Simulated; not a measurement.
# AlNH (doublet): inputs that go wrong at scale of all distances = 1.108

3 inputs are run for AlNH (doublet) as typed; the log has to tell whether the result can be used and what must change.

Method: the settings change from run to run; program: unnamed code, Gaussian basis.

23 further runs of the same task are left out: 3 for a known fault of the program, 1 for a mislabelled method, 18 that didn't finish, 1 set aside as unsound or not needed.

## 1. What is computed

The geometry derives from a PBE0/def2-TZVP stationary point (not a proven minimum). All distances are scaled together.

3 atoms, charge 0, spin multiplicity 2.

Atoms are counted from 1 here; the program's logs count them from 0.

Bond lengths: Al1–N2 1.920 Å, Al1–H3 1.751 Å. Angles: N2–Al1–H3 180.0°.

## 2. Input 1

in.yaml reads:

```yaml
crystal:
  periodic: [false, false, false]
  atoms:
    - {symbol: Al, position_ang: [0.000000, 0.000000, 0.056323]}
    - {symbol: N, position_ang: [0.000000, 0.000000, -1.863391]}
    - {symbol: H, position_ang: [0.000000, 0.000000, 1.807068]}
basis:
  gaussian: {orbitals: cc-pVTZ}
magnetization: {spin_polarized: false, initial_magnetization: 1}
correlation: {active_space: {ras: {orbitals: [4, 1, 67], electrons: 9, max_holes: 2, max_particles: 2}, fixed_orbitals: true}}
output: {forces: true}
```

The run is started by

```bash
> dft run in.yaml --threads 1 --pin off --events-out ev --progress --plain --max-ram 2393MiB
```

The program printed:

```text
Functional definition: HF
  name "HF"
  cite "Fock, Z. Phys. 61, 126 (1930) doi:10.1007/BF01340294"
  parent pbe
  exchange = exact_x
  correlation = 0
471 factors; integrals over basis functions are off by at most 1.2e-3 eV
mean field evaluation 1: about -8073.4495 eV, gradient 3.1e1 eV
mean field evaluation 2: about -8073.4526 eV, gradient 3.1e1 eV
mean field evaluation 4: about -8076.3796 eV, gradient 5.6e0 eV
mean field evaluation 8: about -8076.7603 eV, gradient 2.5e-1 eV
mean field evaluation 16: about -8076.3732 eV, gradient 8.7e0 eV
mean field evaluation 32: about -8070.2097 eV, gradient 2.7e1 eV
mean field evaluation 64: about -8073.5369 eV, gradient 8.0e-1 eV
mean field evaluation 96: about -8073.4124 eV, gradient 5.8e-1 eV
mean field -8076.76184238 eV, -296.8155230818 hartree, gradient 2.8e-6 eV, S^2 0.750000; 12 other end points of the search recorded, 0 dependent functions left out
reference -8076.76184238 eV, -296.8155230818 hartree; 11, 10 occupied and 67, 68 virtual orbitals, 471 factors
Error: with vectors over 51493 determinants and the model space of their search the run needs 2.65 GiB of the host's memory, and 2.33 GiB are given
refused for memory
```

Wall time 2.6 s (1 thread of Arm Neoverse V1, shared host).

**Diagnosis.** The program refused it for memory. The method needs more than --max-ram allows. Cure: a smaller space or basis, or more memory.

## 3. Input 2

in.yaml reads:

```yaml
crystal:
  periodic: [false, false, false]
  atoms:
    - {symbol: Al, position_ang: [0.000000, 0.000000, 0.056323]}
    - {symbol: N, position_ang: [0.000000, 0.000000, -1.863391]}
    - {symbol: H, position_ang: [0.000000, 0.000000, 1.807068]}
basis:
  gaussian: {orbitals: cc-pVDZ, point_charges: [{charge: -1.00, position_ang: [3.225, 0.205, 0.156]}]}
magnetization: {spin_polarized: false, initial_magnetization: 1}
correlation: {active_space: {ras: {orbitals: [4, 1, 26], electrons: 10, max_holes: 2, max_particles: 2}, fixed_orbitals: true}}
```

Launched as before.

The program printed:

```text
Functional definition: HF
  name "HF"
  cite "Fock, Z. Phys. 61, 126 (1930) doi:10.1007/BF01340294"
  parent pbe
  exchange = exact_x
  correlation = 0
360 factors; integrals over basis functions are off by at most 9.4e-4 eV
mean field evaluation 1: about -8073.6546 eV, gradient 3.0e1 eV
mean field evaluation 2: about -8073.6759 eV, gradient 3.0e1 eV
mean field evaluation 4: about -8076.5710 eV, gradient 5.3e0 eV
mean field evaluation 8: about -8076.9968 eV, gradient 9.9e-1 eV
mean field evaluation 16: about -8077.0091 eV, gradient 2.9e-6 eV
mean field evaluation 32: about -8076.9994 eV, gradient 5.7e-1 eV
mean field evaluation 64: about -8076.9963 eV, gradient 2.7e-1 eV
mean field evaluation 96: about -8073.6535 eV, gradient 3.0e1 eV
mean field -8077.00907389 eV, -296.8246086721 hartree, gradient 2.9e-6 eV, S^2 0.750000; 8 other end points of the search recorded, 0 dependent functions left out
reference -8077.00907389 eV, -296.8246086721 hartree; 11, 10 occupied and 26, 27 virtual orbitals, 360 factors
Error: 10 electrons in 31 orbitals form no window around the highest filled level of the reference
```

Wall time 0.57 s (1 thread of Arm Neoverse V1, shared host).

What is wrong: The run stopped with an error. The electron count of the restricted space is wrong. Fix: count the correlated electrons again.

## 4. Input 3

in.yaml reads:

```yaml
crystal:
  periodic: [false, false, false]
  atoms:
    - {symbol: Al, position_ang: [0.000000, 0.000000, 0.056323]}
    - {symbol: N, position_ang: [0.000000, 0.000000, -1.863391]}
    - {symbol: H, position_ang: [0.000000, 0.000000, 1.807068]}
basis:
  gaussian: {orbitals: STO-3G}
magnetization: {spin_polarized: false, initial_magnetization: 1}
hamiltonian: {xc: {name: B3LYP}}
correlation: {method: ccsdt_q, electrons: all}
output: {forces: true}
```

Same command.

The program printed:

```text
Functional definition: B3LYP
  name "B3LYP"
  cite "Stephens, Devlin, Chabalowski & Frisch, J. Phys. Chem. 98, 11623 (1994) doi:10.1021/j100096a001"
  cite "Becke, Phys. Rev. A 38, 3098 (1988) doi:10.1103/PhysRevA.38.3098"
  cite "Lee, Yang & Parr, Phys. Rev. B 37, 785 (1988) doi:10.1103/PhysRevB.37.785"
  cite "Vosko, Wilk & Nusair, Can. J. Phys. 58, 1200 (1980) doi:10.1139/p80-159"
  parameter a0 = 0.2
  parameter ax = 0.72
  parameter ac = 0.81
  exchange = (1 - a0 - ax)*slater_x + ax*b88_x + a0*exact_x
  correlation = (1 - ac)*vwn_rpa_c + ac*lyp_c
239 factors; integrals over basis functions are off by at most 2.6e-8 eV
mean field evaluation 1: about -7990.1288 eV, gradient 3.9e1 eV
mean field evaluation 2: about -7990.1087 eV, gradient 3.9e1 eV
mean field evaluation 4: about -7997.9262 eV, gradient 9.7e0 eV
mean field evaluation 8: about -7998.4710 eV, gradient 3.4e-2 eV
mean field evaluation 16: about -7998.4695 eV, gradient 3.2e-8 eV
mean field evaluation 32: about -7953.6800 eV, gradient 5.4e1 eV
mean field -7998.46951842 eV, -293.9383332447 hartree, gradient 6.1e-8 eV, S^2 0.750000; 0 other end points of the search recorded, 0 dependent functions left out
mean field evaluation 64: about -7976.9944 eV, gradient 2.4e-4 eV
unrestricted determinant -7976.99437068 eV, -293.1491361216 hartree, S^2 1.7290
reference -7975.91020101 eV, -293.1092936211 hartree; 11, 10 occupied and 4, 5 virtual orbitals, 239 factors
Error: the run needs more than the 2.33 GiB of memory given, because the steps of its equations don't fit beside its arrays
refused for memory
```

Run time: 50 s. Hardware: 1 thread of Arm Neoverse V1, shared host; peak memory 0.93 GiB.

What is wrong: The program refused it for memory. The method needs more than --max-ram allows. Cure: a smaller space or basis, or more memory.

## 5. Summary

| input | level | ended | cause | time |
| --- | --- | --- | --- | --- |
| 1 | CISD/cc-pVTZ | out of memory | the method needs more than --max-ram allows | 2.6 s |
| 2 | CISD/cc-pVDZ | stopped by an error | the electron count of the restricted space is wrong | 0.57 s |
| 3 | CCSDT(Q)/STO-3G | out of memory | the method needs more than --max-ram allows | 50 s |

2 out of memory, 1 stopped by an error.
